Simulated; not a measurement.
Chalcopyrite AgGaSe₂ was calculated with revPBE (plane waves, PAW).

Run with plane-wave cutoff 520 eV, 8×8×8 k mesh, Fermi–Dirac smearing 0.01 eV, no spin polarisation, scalar-relativistic PAW data made under PBE.

The cell is scaled about its equilibrium volume:

Shape and atoms are relaxed at each volume.

```tsv
V (Å³/atom)	P (GPa)	direct gap at Γ (eV)	c (Å)	a (Å)
25.477	2.03	0.351	11.164	6.043
26.007	0.96	0.304	11.259	6.079
26.538	0.01	0.263	11.347	6.117
27.069	-0.83	0.225	11.436	6.154
27.600	-1.58	0.189	11.520	6.191
```

A straight line through the gaps at Γ against ln V gives a volume deformation potential dE_g(Γ)/d ln V of -2.0 eV: the gap at Γ widens under compression.

Measured, for comparison: band gap 1.83 eV (temperature not stated, no zero-point or thermal correction, direct or pseudo-direct at Γ; as tabulated in Ghosh et al. (2024), arXiv:2401.16805).

Note: the bulk modulus comes from volumes at which shape and atoms were relaxed.

Spin–orbit coupling is not included.
